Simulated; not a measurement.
Spectroscopic constants of CF, multiplicity 2 (the spin of the measured ground state).

The constants come from a fifth-degree fit in 1/R (seven points, main isotopes). Runs in def2 and cc sets follow the lowest solution found near the PBE0 minimum.

Frozen-core correlation. CBS: X⁻³ extrapolation of the correlation energy, Hartree–Fock from the larger set.

Codes used: unnamed code (Gaussian basis) for Hartree–Fock, density functionals and correlated methods. Each number belongs to the level named beside it.

Quantity: ω_e, from seven points a level.

Costs are ratios of core time to PBE/def2-TZVPP (roughly 4 s), for whole runs (searches for the state included, and forces where a run took them) on one shared machine, so rough; each error counts from the measured 1307.9 cm⁻¹ [Irikura, J. Phys. Chem. Ref. Data 36, 389 (2007)].

| level | basis functions | cost |
|---|---|---|
| SVWN5/def2-TZVPP | 62 | ×0.8 |
| PBE/def2-TZVPP | 62 | ×1 |
| CAM-B3LYP/def2-TZVPP | 62 | ×1 |
| B2PLYP/def2-TZVPP | 62 | ×2 |
| B97M-V/def2-TZVPP | 62 | ×2 |
| wB97M-V/def2-TZVPP | 62 | ×3 |
| CCSD(T)/def2-TZVPP | 62 | ×5 |
| CCSD(T)/aug-cc-pVTZ | 92 | ×10 |
| CCSD(T)/def2-QZVPP | 114 | ×30 |
| CCSD(T)/CBS(def2-TZVPP, def2-QZVPP) | - | ×30 |
| CCSD(T)/aug-cc-pVQZ | 160 | ×70 |
| CCSD(T)/CBS(aug-cc-pVTZ, aug-cc-pVQZ) | - | ×90 |

### Question
Which is the cheapest listed level whose error stays within 13 cm⁻¹?

### Answer
B2PLYP/def2-TZVPP (-3 cm⁻¹, cost ×2).

### Question
What does the step from CCSD(T)/aug-cc-pVTZ to CCSD(T)/aug-cc-pVQZ cost and buy?

### Answer
92 to 160 functions, cost ×6 (rough); the error goes from -12 to -5 cm⁻¹.

Each error (cm⁻¹): SVWN5/def2-TZVPP 19; PBE/def2-TZVPP -50; CAM-B3LYP/def2-TZVPP 31; B2PLYP/def2-TZVPP -3; B97M-V/def2-TZVPP 16; wB97M-V/def2-TZVPP 25; CCSD(T)/def2-TZVPP 4; CCSD(T)/aug-cc-pVTZ -12; CCSD(T)/def2-QZVPP 0; CCSD(T)/CBS(def2-TZVPP, def2-QZVPP) 1; CCSD(T)/aug-cc-pVQZ -5; CCSD(T)/CBS(aug-cc-pVTZ, aug-cc-pVQZ) 0.

The program is a code for electronic structure.
